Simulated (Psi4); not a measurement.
# CH3Cl (chloromethane): BHLYP/def2-TZVPP

Aim: the vertical ionisation energy of CH3Cl (chloromethane) at BHLYP/def2-TZVPP, from 2 runs. 

Program for the calculation: Psi4 1.11.

1 further run of the same task is left out (it didn't finish).

**The experiment to reproduce.**

NIST CCCBDB quotes, for the gas: vertical ionisation energy 11.29 eV; dipole moment 1.87 D.

How close the calculation comes is told below.

### 1 The system as given

CH3Cl has 5 atoms, charge 0, and is taken as a singlet. SMILES: `CCl`. The coordinates come from a PBE0-D4/def2-TZVP relaxation.

Bond lengths: C1–Cl2 1.773 Å, C1–H3 1.087 Å, C1–H4 1.088 Å, C1–H5 1.088 Å. Angles: Cl2–C1–H3 108.7°, Cl2–C1–H4 108.7°, Cl2–C1–H5 108.6°, H3–C1–H4 110.3°, H3–C1–H5 110.3°, H4–C1–H5 110.3°.

### 2 The energy at BHLYP/def2-TZVPP

Contents of ch3cl.xyz:

```xyz
5
CH3Cl
C     -0.120900     0.010000     0.051300
Cl     1.469400    -0.290800    -0.672500
H     -0.284800    -0.715400     0.844700
H     -0.880000    -0.097100    -0.720100
H     -0.133800     1.019700     0.455100
```

Contents of ch3cl.py:

```python
import psi4

psi4.set_memory('1600 MB')
psi4.set_num_threads(1)
psi4.set_output_file('ch3cl.out', False)

with open('ch3cl.xyz') as f:
    atoms = ''.join(f.readlines()[2:])
mol = psi4.geometry('0 1\n' + atoms + 'symmetry c1\nno_reorient\nno_com')

psi4.set_options({
    'basis': 'def2-TZVPP',
    'reference': 'rks',
    'puream': True,
    'e_convergence': 1e-09,
    'd_convergence': 1e-08,
    'scf_type': 'pk',
    'dft_radial_points': 99,
    'dft_spherical_points': 590,
})

energy_value, wavefunction = psi4.energy("BHHLYP", return_wfn=True)
psi4.oeprop(wavefunction, "MAYER_INDICES", "QUADRUPOLE", "LOWDIN_CHARGES")
print(f'BHHLYP energy: {energy_value:.10f} Eh')
```

Run with:

```bash
python ch3cl.py
```

ch3cl.out, shortened:

```text
[...]
  Running in c1 symmetry.
[...]
  Nuclear repulsion =   51.538287153676670
[...]
  Multiplicity = 1
[...]
  Nalpha       = 13
  Nbeta        = 13
[...]
    Number of basis functions: 115
[...]
   @RKS iter   1:  -500.02833783849462   -2.82516e-01   3.79233e-03 ADIIS/DIIS
[...]
   @RKS iter   9:  -500.11136235735921   -3.73461e-11   7.57419e-09 DIIS
[...]
    Orbital Energies [Eh]
    ---------------------
    Doubly Occupied:
       1A   -102.782295     2A    -10.639055     3A     -9.869414
       4A     -7.520240     5A     -7.514111     6A     -7.514111
       7A     -0.966347     8A     -0.774737     9A     -0.522794
      10A     -0.522766    11A     -0.473620    12A     -0.357443
      13A     -0.357437
[...]
  @RKS Final Energy:  -500.11136235735921
   => Energetics <=
    Nuclear Repulsion Energy =             51.5382871536766700
    One-Electron Energy =                -790.8866814598900419
    Two-Electron Energy =                 257.1166914626477933
    DFT Exchange-Correlation Energy =     -17.8796595137936549
    Empirical Dispersion Energy =           0.0000000000000000
    VV10 Nonlocal Energy =                  0.0000000000000000
    Total Energy =                       -500.1113623573592122
[...]
 Multipole Moments:
 ------------------------------------------------------------------------------------
     Multipole            Electronic (a.u.)      Nuclear  (a.u.)        Total (a.u.)
 ------------------------------------------------------------------------------------
 L = 1.  Multiply by 2.5417464519 to convert [e a0] to [Debye]
 Dipole X            :        -44.0726579           43.3801750           -0.6924829
 Dipole Y            :          8.9681112           -8.8371153            0.1309959
 Dipole Z            :         20.2423284          -19.9271620            0.3151664
 Magnitude           :                                                    0.7720248
 L = 2.  Multiply by 1.3450342976 to convert [e a0^2] to [Debye ang]
 Quadrupole XX       :       -150.5624549          134.5092722          -16.0531827
 Quadrupole XY       :         25.6834478          -25.4210599            0.2623880
[...]
```

The script printed:

```text
BHHLYP energy: -500.1113623574 Eh
```

Run time: 20 s. Hardware: 1 thread of Intel Xeon Platinum 8259CL at 2.50GHz (Skylake/Cascade Lake), shared host; peak memory 0.68 GiB.

### 3 The doublet cation: energy and forces at UBHLYP/def2-TZVPP

Contents of input.inp:

```
memory 1.6 GB

molecule geom {
  1 2
  C
  Cl 1 r2
  H 1 r3 2 a3
  H 1 r4 3 a4 2 d4
  H 1 r5 3 a5 4 d5

  r2 = 1.77297
  r3 = 1.087452
  a3 = 108.65498
  r4 = 1.087548
  a4 = 110.28018
  d4 = 118.98597
  r5 = 1.087527
  a5 = 110.28189
  d5 = 122.03188
  symmetry c1
}

set globals {
  reference            uks
  puream               true
  e_convergence        1e-09
  d_convergence        1e-08
  scf_type             pk
  dft_radial_points    99
  dft_spherical_points 590
  maxiter              100
}

energy_value, wavefunction = gradient("bhhlyp/def2-TZVPP", return_wfn=True)
oeprop(wavefunction, "MAYER_INDICES", "DIPOLE", "LOWDIN_CHARGES", title="BHHLYP")
```

Run with:

```bash
psi4 -i input.inp -o input.out -n 1
```

input.out, shortened:

```text
[...]
  Running in c1 symmetry.
[...]
  Nuclear repulsion =   51.538279347123733
[...]
  Multiplicity = 2
[...]
  Nalpha       = 13
  Nbeta        = 12
[...]
    Number of basis functions: 115
[...]
   @UKS iter   1:  -499.60530057924535    1.40519e-01   3.77761e-03 DIIS/ADIIS
[...]
   @UKS iter  13:  -499.70034127239512   -1.36424e-12   3.63120e-09 DIIS
[...]
   @S^2 Observed:                7.558635024E-01
[...]
  @UKS Final Energy:  -499.70034127239512
   => Energetics <=
    Nuclear Repulsion Energy =             51.5382793471237335
    One-Electron Energy =                -782.0945578350070946
    Two-Electron Energy =                 248.5519000887464642
    DFT Exchange-Correlation Energy =     -17.6959628732582317
    Empirical Dispersion Energy =           0.0000000000000000
    VV10 Nonlocal Energy =                  0.0000000000000000
    Total Energy =                       -499.7003412723950646
[...]
  -Total Gradient:
     Atom            X                  Y                   Z
    ------   -----------------  -----------------  -----------------
       1        0.003513812757    -0.021356256925     0.010637151276
       2       -0.000543947995     0.003345556932     0.008245516462
       3       -0.001088869149     0.004440272456    -0.006510057159
       4       -0.000631608662     0.006870852970    -0.006224554587
       5       -0.001249380757     0.006699555309    -0.006147794349
[...]
 Multipole Moments:
 ------------------------------------------------------------------------------------
     Multipole            Electronic (a.u.)      Nuclear  (a.u.)        Total (a.u.)
 ------------------------------------------------------------------------------------
 L = 1.  Multiply by 2.5417464519 to convert [e a0] to [Debye]
 Dipole X            :          0.0056850            0.0000053            0.0056903
 Dipole Y            :         -0.0349516           -0.0002127           -0.0351642
 Dipole Z            :          4.1298559           -4.9138213           -0.7839655
 Magnitude           :                                                    0.7847743
[...]
```

Wall time 50 s (1 thread of Intel Xeon Platinum 8259CL at 2.50GHz (Skylake/Cascade Lake), shared host); peak memory 0.67 GiB.

### 4 Summary of results

Level: BHLYP/def2-TZVPP.

```
                                          quantity          value
                       singlet CH3Cl: total energy  -500.11136 Eh
                      singlet CH3Cl: dipole moment         1.96 D
                        singlet CH3Cl: HOMO energy       -9.73 eV
                        singlet CH3Cl: LUMO energy        1.73 eV
                      singlet CH3Cl: HOMO–LUMO gap       11.46 eV
                      doublet cation: total energy  -499.70034 Eh
doublet cation: HOMO energy (highest over α and β)      -18.27 eV
 doublet cation: LUMO energy (lowest over α and β)      -12.68 eV
                              doublet cation: ⟨S²⟩          0.756
          doublet cation: largest force on an atom     1.240 eV/Å
vertical ionisation energy (to the doublet cation)      11.184 eV
```

What this shows: The vertical ionisation energy comes to 11.18 eV (1079 kJ/mol). −ε(HOMO) before ionisation, 9.73 eV, is 1.46 eV below this ionisation energy. The measured vertical value is 11.29 eV (NIST CCCBDB): this level is 0.11 eV (0.9 %) too low. At BHLYP/def2-TZVPP: The measured dipole moment is 1.87 D (NIST CCCBDB); the computed value is 0.09 D (5 %) too high.
